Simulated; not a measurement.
**SiCN (quartet): one geometry, many settings at distance N2–Si3 = 1.370 Å**

What do other methods and options give for SiCN (quartet) at this geometry, and how long do they take?

Computed with an electronic-structure code, Gaussian basis. Level: the settings change from run to run.

25 further runs of the same task are left out: 5 for a known fault of the program, 2 for a mislabelled method, 11 that didn't finish, 7 set aside as unsound or not needed.

## Step 1: The geometry

The geometry derives from a PBE0/def2-TZVP stationary point (not a proven minimum). One bond is set to the value named and the two fragments are kept rigid.

3 atoms, charge 0, spin multiplicity 4.

Atoms are counted from 1 here; the program's logs count them from 0.

Bond lengths: C1–N2 1.181 Å, N2–Si3 1.370 Å. Angles: C1–N2–Si3 180.0°.

As a file:

```xyz
3

C     0.0000    0.0000   -1.2441
N     0.0000    0.0000   -0.0630
Si    0.0000    0.0000    1.3070
```

## Step 2: CASSCF(5,6)/cc-pVDZ

Contents of in.yaml:

```yaml
crystal:
  periodic: [false, false, false]
  atoms:
    - {symbol: C, position_ang: [0.000000, 0.000000, -1.244067]}
    - {symbol: N, position_ang: [0.000000, 0.000000, -0.062967]}
    - {symbol: Si, position_ang: [0.000000, 0.000000, 1.307033]}
basis:
  gaussian: {orbitals: cc-pVDZ}
magnetization: {spin_polarized: false, initial_magnetization: 3}
correlation: {active_space: {window: {electrons: 5, orbitals: 6}}}
scf: {lower_state_search: full}
output: {forces: true}
```

Command:

```sh
dft run in.yaml --threads 1 --pin off --events-out ev --progress --plain --max-ram 2393MiB
```

What it wrote (excerpt; [...] marks lines left out):

```text
Functional definition: HF
  name "HF"
  cite "Fock, Z. Phys. 61, 126 (1930) doi:10.1007/BF01340294"
  parent pbe
[...]
456 factors; integrals over basis functions are off by at most 9.5e-4 eV
[...]
mean field -10367.15492743 eV, -380.9859164730 hartree, gradient 2.8e-6 eV, S^2 3.750000; 9 other end points of the search recorded, 0 dependent functions left out
reference -10367.15492743 eV, -380.9859164730 hartree; 15, 12 occupied and 31, 34 virtual orbitals, 456 factors
state -10367.84160615 eV, -381.0111514507 hartree
[...]
the orbitals are reached from a further start. From the first start the search ends at -10367.82502184 eV, -381.0105419885 hartree
[...]
WARN: the results are in doubt because the forces break the atoms' symmetry
Total energy: -10367.84160615 eV, -381.0111514507 hartree
Atom 0 at     0.000000     0.000000    -1.244067 Å, force    -0.000164     0.001761    -0.203776 eV/Å
Atom 1 at     0.000000     0.000000    -0.062967 Å, force     0.000305    -0.003279   -25.427404 eV/Å
Atom 2 at     0.000000     0.000000     1.307033 Å, force    -0.000141     0.001518    25.631180 eV/Å
Dipole moment:    -0.000787     0.008474     0.304292 e Å
In doubt: the forces break the atoms' symmetry
```

Wall time 3.2 s (1 thread of Intel Xeon 6975P-C, shared host).

From the report: 90 determinants; active occupations 1.95, 1.00, 1.00, 1.00, 0.02, 0.02. The program marks this result as in doubt; its last lines say why.

## Step 3: CASSCF(7,5)/cc-pVDZ

Edit in.yaml of step 2 so:

```diff
@@ -9,4 +9,3 @@
 magnetization: {spin_polarized: false, initial_magnetization: 3}
-correlation: {active_space: {window: {electrons: 5, orbitals: 6}}}
-scf: {lower_state_search: full}
-output: {forces: true}
+correlation: {active_space: {window: {electrons: 7, orbitals: 5}}}
+accuracy: high
```

Same command.

What it wrote:

```text
Functional definition: HF
  name "HF"
  cite "Fock, Z. Phys. 61, 126 (1930) doi:10.1007/BF01340294"
  parent pbe
  exchange = exact_x
  correlation = 0
922 factors; integrals over basis functions are off by at most 4.0e-9 eV
mean field evaluation 1: about -10362.5800 eV, gradient 2.6e1 eV
mean field evaluation 2: about -10362.5952 eV, gradient 2.6e1 eV
mean field evaluation 4: about -10364.6174 eV, gradient 1.6e1 eV
mean field evaluation 8: about -10367.1434 eV, gradient 1.1e0 eV
mean field evaluation 16: about -10367.1551 eV, gradient 2.0e-7 eV
mean field evaluation 32: about -10366.8033 eV, gradient 2.3e-8 eV
mean field -10367.15508885 eV, -380.9859224053 hartree, gradient 1.1e-8 eV, S^2 3.750000; 4 other end points of the search recorded, 0 dependent functions left out
reference -10367.15508885 eV, -380.9859224053 hartree; 15, 12 occupied and 31, 34 virtual orbitals, 922 factors
state -10367.16550457 eV, -380.9863051758 hartree
Total energy: -10367.16550457 eV, -380.9863051758 hartree
```

Wall time 3.2 s (1 thread of Intel Xeon 6975P-C, shared host).

From the report: 10 determinants; active occupations 2.00, 2.00, 1.00, 1.00, 1.00.

## Step 4: NEVPT2(5,5)/def2-SVP

Edit in.yaml of step 3 so:

```diff
@@ -7,5 +7,6 @@
 basis:
-  gaussian: {orbitals: cc-pVDZ}
+  gaussian: {orbitals: def2-SVP}
 magnetization: {spin_polarized: false, initial_magnetization: 3}
-correlation: {active_space: {window: {electrons: 7, orbitals: 5}}}
-accuracy: high
+correlation: {method: sc_nevpt2, electrons: valence, active_space: {window: {electrons: 5, orbitals: 5}}}
+scf: {lower_state_search: light}
+output: {forces: true}
```

Same command.

What it wrote (excerpt; [...] marks lines left out):

```text
Functional definition: HF
  name "HF"
  cite "Fock, Z. Phys. 61, 126 (1930) doi:10.1007/BF01340294"
  parent pbe
[...]
454 factors; integrals over basis functions are off by at most 8.8e-4 eV
[...]
mean field -10362.52639892 eV, -380.8158211877 hartree, gradient 1.9e-6 eV, S^2 3.750000; 7 other end points of the search recorded, 0 dependent functions left out
reference -10362.52639892 eV, -380.8158211877 hartree; 15, 12 occupied and 31, 34 virtual orbitals, 454 factors
state -10363.08133769 eV, -380.8362148112 hartree
state -10363.08133769 eV, -380.8362148112 hartree; corrected -10370.54096885 eV, -381.1103511999 hartree
state -10362.65869518 eV, -380.8206829854 hartree
state -10362.65869518 eV, -380.8206829854 hartree; corrected -10370.06297946 eV, -381.0927854142 hartree
state -10363.08133769 eV, -380.8362148112 hartree; corrected -10370.54096885 eV, -381.1103511999 hartree
[...]
Total energy: -10370.54096885 eV, -381.1103511999 hartree
Atom 0 at     0.000000     0.000000    -1.244067 Å, force     0.000000    -0.000000    -2.967570 eV/Å
Atom 1 at     0.000000     0.000000    -0.062967 Å, force    -0.000000     0.000000   -22.378506 eV/Å
Atom 2 at     0.000000     0.000000     1.307033 Å, force     0.000000     0.000000    25.346076 eV/Å
Dipole moment:    -0.000000    -0.000000     0.654642 e Å
```

It took 2.9 s on 1 thread of Intel Xeon 6975P-C, shared host.

From the report: 11 determinants; active occupations 1.96, 1.00, 1.00, 1.00, 0.04.

## Step 5: CASCI(3,6)/STO-3G

Contents of in.yaml:

```yaml
crystal:
  periodic: [false, false, false]
  atoms:
    - {symbol: C, position_ang: [0.000000, 0.000000, -1.244067]}
    - {symbol: N, position_ang: [0.000000, 0.000000, -0.062967]}
    - {symbol: Si, position_ang: [0.000000, 0.000000, 1.307033]}
basis:
  gaussian: {orbitals: STO-3G}
magnetization: {spin_polarized: false, initial_magnetization: 3}
correlation: {active_space: {window: {electrons: 3, orbitals: 6}, fixed_orbitals: true, states: [{multiplicity: 4, weights: [1, 0.5, 1, 1]}], root: 3}}
output: {forces: true}
```

The command is unchanged.

What it wrote (excerpt; [...] marks lines left out):

```text
Functional definition: HF
  name "HF"
  cite "Fock, Z. Phys. 61, 126 (1930) doi:10.1007/BF01340294"
  parent pbe
[...]
326 factors; integrals over basis functions are off by at most 3.6e-8 eV
[...]
mean field -10243.73265066 eV, -376.4502314604 hartree, gradient 7.7e-7 eV, S^2 3.750000; 6 other end points of the search recorded, 0 dependent functions left out
reference -10243.73265066 eV, -376.4502314604 hartree; 15, 12 occupied and 4, 7 virtual orbitals, 326 factors
state -10243.85122466 eV, -376.4545889746 hartree
state -10236.22087479 eV, -376.1741787887 hartree
state -10236.22087479 eV, -376.1741787887 hartree
state -10236.14430430 eV, -376.1713648753 hartree
[...]
Total energy: -10236.14430430 eV, -376.1713648753 hartree
Atom 0 at     0.000000     0.000000    -1.244067 Å, force     0.000000    -0.000000     4.600443 eV/Å
Atom 1 at     0.000000     0.000000    -0.062967 Å, force    -0.000000     0.000000   -36.497083 eV/Å
Atom 2 at     0.000000     0.000000     1.307033 Å, force     0.000000    -0.000000    31.896640 eV/Å
Dipole moment:     0.000000     0.000000    -0.830849 e Å
```

Run time: 0.3 s. Hardware: 1 thread of Intel Xeon 6975P-C, shared host.

From the report: 8 determinants; active occupations (of the averaged states) 1.00, 0.64, 0.64, 0.36, 0.36, 0.00.

## Step 6: CCSD on UHF/cc-pVDZ

Contents of in.yaml:

```yaml
crystal:
  periodic: [false, false, false]
  atoms:
    - {symbol: C, position_ang: [0.000000, 0.000000, -1.244067]}
    - {symbol: N, position_ang: [0.000000, 0.000000, -0.062967]}
    - {symbol: Si, position_ang: [0.000000, 0.000000, 1.307033]}
basis:
  gaussian: {orbitals: cc-pVDZ}
magnetization: {spin_polarized: true, initial_magnetization: 3}
correlation: {method: ccsd, electrons: outside_noble_gas}
scf: {lower_state_search: full}
```

Same command.

What it wrote (excerpt; [...] marks lines left out):

```text
Functional definition: HF
  name "HF"
  cite "Fock, Z. Phys. 61, 126 (1930) doi:10.1007/BF01340294"
  parent pbe
[...]
456 factors; integrals over basis functions are off by at most 9.5e-4 eV
[...]
mean field -10367.35833594 eV, -380.9933915981 hartree, gradient 2.5e-6 eV, S^2 3.824938; 14 other end points of the search recorded, 0 dependent functions left out
determinant -10367.35833594 eV, -380.9933915981 hartree, with singles and doubles -10375.77219587 eV, -381.3025952474 hartree
determinant -10367.30117895 eV, -380.9912911172 hartree, with singles and doubles -10375.56365300 eV, -381.2949314382 hartree
determinant -10365.73402975 eV, -380.9336994465 hartree, with singles and doubles -10375.54822933 eV, -381.2943646287 hartree
determinant -10364.94301370 eV, -380.9046301428 hartree, with singles and doubles -10374.84598404 eV, -381.2685575901 hartree
determinant -10367.35833594 eV, -380.9933915981 hartree, with singles and doubles -10375.78654916 eV, -381.3031227211 hartree
determinant -10367.30117895 eV, -380.9912911172 hartree, with singles and doubles -10375.59572488 eV, -381.2961100580 hartree
determinant -10365.73402975 eV, -380.9336994465 hartree, with singles and doubles -10375.59485523 eV, -381.2960780989 hartree
7 core orbitals not correlated: weight in the atoms' cores, before any rotation towards them, 1.000 or more for the frozen orbitals, at most 0.000 for the correlated occupied ones
reference -10367.35833594 eV, -380.9933915981 hartree; 8, 5 occupied and 31, 34 virtual orbitals, 456 factors
second order -7.80391858 eV of doubles, -0.00000000 eV of singles
cycle   1  -8.42821402 eV  change   -8.0e-7 eV  update   2.7e-6
Total energy: -10375.78654996 eV, -381.3031227503 hartree
```

Wall time 4.9 s (1 thread of Intel Xeon 6975P-C, shared host).

From the report: ⟨S²⟩ of the determinant 3.825 (pure quartet: 3.75); correlation -8.4282 eV; T1 0.035; largest double amplitude 0.05.

## Step 7: BCCD on ROHF/cc-pVDZ

Contents of in.yaml:

```yaml
crystal:
  periodic: [false, false, false]
  atoms:
    - {symbol: C, position_ang: [0.000000, 0.000000, -1.244067]}
    - {symbol: N, position_ang: [0.000000, 0.000000, -0.062967]}
    - {symbol: Si, position_ang: [0.000000, 0.000000, 1.307033]}
basis:
  gaussian: {orbitals: cc-pVDZ}
magnetization: {spin_polarized: false, initial_magnetization: 3}
correlation: {method: bccd, electrons: outside_noble_gas}
```

Launched as before.

What it wrote (excerpt; [...] marks lines left out):

```text
Functional definition: HF
  name "HF"
  cite "Fock, Z. Phys. 61, 126 (1930) doi:10.1007/BF01340294"
  parent pbe
[...]
456 factors; integrals over basis functions are off by at most 9.5e-4 eV
[...]
mean field -10367.15492743 eV, -380.9859164730 hartree, gradient 2.8e-6 eV, S^2 3.750000; 4 other end points of the search recorded, 0 dependent functions left out
[...]
determinant -10367.15492743 eV, -380.9859164730 hartree, with singles and doubles -10375.75697879 eV, -381.3020360299 hartree
determinant -10366.80317000 eV, -380.9729896260 hartree, with singles and doubles -10375.55305106 eV, -381.2945418239 hartree
determinant -10367.15492743 eV, -380.9859164730 hartree, with singles and doubles -10375.76884916 eV, -381.3024722580 hartree
determinant -10366.80317000 eV, -380.9729896260 hartree, with singles and doubles -10375.57831865 eV, -381.2954703907 hartree
7 core orbitals not correlated: weight in the atoms' cores, before any rotation towards them, 1.000 or more for the frozen orbitals, at most 0.000 for the correlated occupied ones
reference -10367.15492743 eV, -380.9859164730 hartree; 8, 5 occupied and 31, 34 virtual orbitals, 456 factors
second order -8.02399258 eV of doubles, -0.05344866 eV of singles
cycle   1  -8.58599216 eV  change    2.8e-2 eV  update   2.3e-2
[...]
cycle  13  -8.59013354 eV  change    5.9e-8 eV  update   6.1e-6
Total energy: -10375.74506097 eV, -381.3015980579 hartree
```

Wall time 2.9 s (1 thread of Intel Xeon 6975P-C, shared host).

From the report: correlation -8.5901 eV; largest double amplitude 0.06.

## Step 8: CCSD(T) on UHF/6-31G

Contents of in.yaml:

```yaml
crystal:
  periodic: [false, false, false]
  atoms:
    - {symbol: C, position_ang: [0.000000, 0.000000, -1.244067]}
    - {symbol: N, position_ang: [0.000000, 0.000000, -0.062967]}
    - {symbol: Si, position_ang: [0.000000, 0.000000, 1.307033]}
basis:
  gaussian: {orbitals: 6-31G}
magnetization: {spin_polarized: true, initial_magnetization: 3}
correlation: {method: ccsd_t, electrons: outside_noble_gas}
```

Launched as before.

What it wrote (excerpt; [...] marks lines left out):

```text
Functional definition: HF
  name "HF"
  cite "Fock, Z. Phys. 61, 126 (1930) doi:10.1007/BF01340294"
  parent pbe
[...]
402 factors; integrals over basis functions are off by at most 1.7e-4 eV
[...]
mean field -10364.92554245 eV, -380.9039880862 hartree, gradient 2.4e-6 eV, S^2 3.891317; 7 other end points of the search recorded, 0 dependent functions left out
determinant -10364.92554245 eV, -380.9039880862 hartree, with singles and doubles -10370.06401807 eV, -381.0928235822 hartree
determinant -10364.85103930 eV, -380.9012501460 hartree, with singles and doubles -10370.20354911 eV, -381.0979512535 hartree
determinant -10363.43159901 eV, -380.8490866775 hartree, with singles and doubles -10370.14578872 eV, -381.0958285980 hartree
determinant -10362.57183842 eV, -380.8174910583 hartree, with singles and doubles -10369.47964211 eV, -381.0713481619 hartree
determinant -10364.92554245 eV, -380.9039880862 hartree, with singles and doubles -10370.10552981 eV, -381.0943491105 hartree
determinant -10364.85103930 eV, -380.9012501460 hartree, with singles and doubles -10370.22787472 eV, -381.0988452030 hartree
determinant -10363.43159901 eV, -380.8490866775 hartree, with singles and doubles -10370.14886476 eV, -381.0959416406 hartree
7 core orbitals not correlated: weight in the atoms' cores, before any rotation towards them, 1.000 or more for the frozen orbitals, at most 0.000 for the correlated occupied ones
reference -10364.85103930 eV, -380.9012501460 hartree; 8, 5 occupied and 16, 19 virtual orbitals, 402 factors
second order -4.93744221 eV of doubles, -0.00000000 eV of singles
cycle   1  -5.37683724 eV  change   -1.8e-6 eV  update   1.4e-6
perturbative correction -0.22720095 eV, -0.0083494809 hartree
Total energy: -10370.45507749 eV, -381.1071947510 hartree
```

Wall time 1.6 s (1 thread of Intel Xeon 6975P-C, shared host).

From the report: ⟨S²⟩ of the determinant 3.821 (pure quartet: 3.75); correlation -5.6040 eV; T1 0.041; largest double amplitude 0.08.

## Step 9: NEVPT2(3,5)/cc-pVDZ

Contents of in.yaml:

```yaml
crystal:
  periodic: [false, false, false]
  atoms:
    - {symbol: C, position_ang: [0.000000, 0.000000, -1.244067]}
    - {symbol: N, position_ang: [0.000000, 0.000000, -0.062967]}
    - {symbol: Si, position_ang: [0.000000, 0.000000, 1.307033]}
basis:
  gaussian: {orbitals: cc-pVDZ}
magnetization: {spin_polarized: false, initial_magnetization: 3}
hamiltonian: {pseudopotentials: {relativity: none}}
correlation: {method: sc_nevpt2, electrons: valence, active_space: {window: {electrons: 3, orbitals: 5}, states: [{multiplicity: 4, weights: [0.5, 1, 1, 1]}]}}
output: {forces: true}
```

Launched as before.

What it wrote (excerpt; [...] marks lines left out):

```text
Functional definition: HF
  name "HF"
  cite "Fock, Z. Phys. 61, 126 (1930) doi:10.1007/BF01340294"
  parent pbe
[...]
847 factors; integrals over basis functions are off by at most 1.6e-7 eV
[...]
mean field -10367.15508880 eV, -380.9859224033 hartree, gradient 2.8e-6 eV, S^2 3.750000; 4 other end points of the search recorded, 0 dependent functions left out
reference -10367.15508880 eV, -380.9859224033 hartree; 15, 12 occupied and 31, 34 virtual orbitals, 847 factors
state -10366.50027560 eV, -380.9618584619 hartree
state -10363.41310202 eV, -380.8484069254 hartree
state -10363.41310202 eV, -380.8484069254 hartree
state -10363.32563155 eV, -380.8451924450 hartree
state -10366.50027560 eV, -380.9618584619 hartree; corrected -10375.11222632 eV, -381.2783418135 hartree
state -10363.41310202 eV, -380.8484069254 hartree; corrected -10371.06327876 eV, -381.1295457351 hartree
[...]
state -10363.44519110 eV, -380.8495861776 hartree; corrected -10371.24388172 eV, -381.1361827718 hartree
state -10363.44519110 eV, -380.8495861776 hartree; corrected -10371.24388172 eV, -381.1361827718 hartree
state -10363.35631417 eV, -380.8463200106 hartree; corrected -10371.15389070 eV, -381.1328756625 hartree
the orbitals are reached from a further start. From the first start the search ends at -10363.82913525 eV, -380.8636958648 hartree
[...]
WARN: the results are in doubt because another end's mean lies 0.000 eV lower, and its corrected mean 0.138 eV higher
Total energy: -10371.75315384 eV, -381.1548981767 hartree
Atom 0 at     0.000000     0.000000    -1.244067 Å, force    -0.000000     0.000000    -7.967869 eV/Å
Atom 1 at     0.000000     0.000000    -0.062967 Å, force    -0.000000     0.000000   -17.944407 eV/Å
Atom 2 at     0.000000     0.000000     1.307033 Å, force     0.000000    -0.000000    25.912276 eV/Å
Dipole moment:    -0.000000    -0.000000    -0.583803 e Å
In doubt: another end's mean lies 0.000 eV lower, and its corrected mean 0.138 eV higher
```

Run time: 2.6 s. Hardware: 1 thread of Intel Xeon 6975P-C, shared host.

From the report: 4 determinants; active occupations (of the averaged states) 1.00, 0.57, 0.57, 0.43, 0.43. The program marks this result as in doubt; its last lines say why.

## Step 10: CCSD(T) on UHF/6-31G

Contents of in.yaml:

```yaml
crystal:
  periodic: [false, false, false]
  atoms:
    - {symbol: C, position_ang: [0.000000, 0.000000, -1.244067]}
    - {symbol: N, position_ang: [0.000000, 0.000000, -0.062967]}
    - {symbol: Si, position_ang: [0.000000, 0.000000, 1.307033]}
basis:
  gaussian: {orbitals: 6-31G, fitting: {mean_field: def2-universal-jkfit}}
magnetization: {spin_polarized: true, initial_magnetization: 3}
correlation: {method: ccsd_t, electrons: outside_noble_gas}
accuracy: high
output: {forces: true}
```

The command is unchanged.

What it wrote (excerpt; [...] marks lines left out):

```text
Functional definition: HF
  name "HF"
  cite "Fock, Z. Phys. 61, 126 (1930) doi:10.1007/BF01340294"
  parent pbe
[...]
280 factors; integrals over basis functions are off by at most 2.7e-3 eV
[...]
mean field -10364.92329638 eV, -380.9039055444 hartree, gradient 2.6e-8 eV, S^2 3.891398; 7 other end points of the search recorded, 0 dependent functions left out
determinant -10364.92329638 eV, -380.9039055444 hartree, with singles and doubles -10370.06216226 eV, -381.0927553823 hartree
determinant -10364.84943239 eV, -380.9011910931 hartree, with singles and doubles -10370.20215404 eV, -381.0978999855 hartree
determinant -10363.43016539 eV, -380.8490339928 hartree, with singles and doubles -10370.14425884 eV, -381.0957723762 hartree
determinant -10362.57037696 eV, -380.8174373509 hartree, with singles and doubles -10369.47790849 eV, -381.0712844525 hartree
[...]
7 core orbitals not correlated: weight in the atoms' cores, before any rotation towards them, 1.000 or more for the frozen orbitals, at most 0.000 for the correlated occupied ones
reference -10364.84943239 eV, -380.9011910931 hartree; 8, 5 occupied and 16, 19 virtual orbitals, 280 factors
second order -4.93762145 eV of doubles, -0.00000000 eV of singles
cycle   1  -5.37706109 eV  change   -2.0e-6 eV  update   1.4e-6
[...]
cycle  16  -5.37706445 eV  change  -1.1e-10 eV  update   1.4e-9
perturbative correction -0.22721480 eV, -0.0083499899 hartree
[...]
Total energy: -10370.45371164 eV, -381.1071445566 hartree
Atom 0 at     0.000000     0.000000    -1.244067 Å, force    -0.000000    -0.000000    -5.008845 eV/Å
Atom 1 at     0.000000     0.000000    -0.062967 Å, force     0.000000     0.000000   -21.914847 eV/Å
Atom 2 at     0.000000     0.000000     1.307033 Å, force     0.000000    -0.000000    26.923691 eV/Å
Dipole moment:    -0.000000     0.000000     0.517817 e Å
```

Run time: 2 s. Hardware: 1 thread of Intel Xeon 6975P-C, shared host.

From the report: ⟨S²⟩ of the determinant 3.821 (pure quartet: 3.75); correlation -5.6043 eV; T1 0.041; largest double amplitude 0.08.

## Step 11: The runs in one table

 † marks a result that the program doubts.

```tsv
level	correlated	functions	energy (eV)	time
CASSCF(5,6)/cc-pVDZ †		46	-10367.8416	3.2 s
CASSCF(7,5)/cc-pVDZ		46	-10367.1655	3.2 s
NEVPT2(5,5)/def2-SVP	valence	46	-10370.5410	2.9 s
CASCI(3,6)/STO-3G (excited root 3 of an average)		19	-10236.1443	0.3 s
CCSD on UHF/cc-pVDZ	outside noble gas	46	-10375.7865	4.9 s
BCCD on ROHF/cc-pVDZ	outside noble gas	46	-10375.7451	2.9 s
CCSD(T) on UHF/6-31G	outside noble gas	31	-10370.4551	1.6 s
NEVPT2(3,5)/cc-pVDZ (mean of several states) †	valence	46	-10371.7532	2.6 s
CCSD(T) on UHF/6-31G	outside noble gas	31	-10370.4537	2 s
```

## Step 12: Summary of results

| quantity | value |
| --- | --- |
| runs | 9 |
| quickest | CASCI(3,6)/STO-3G (excited root 3 of an average), 0.3 s |
| slowest | CCSD on UHF/cc-pVDZ, 4.9 s |

Total energies in different bases, with other cores or another treatment of relativity can't be set against each other. CCSD on UHF/cc-pVDZ took 16 times as long as CASCI(3,6)/STO-3G (excited root 3 of an average); the jobs differ in more than the method.
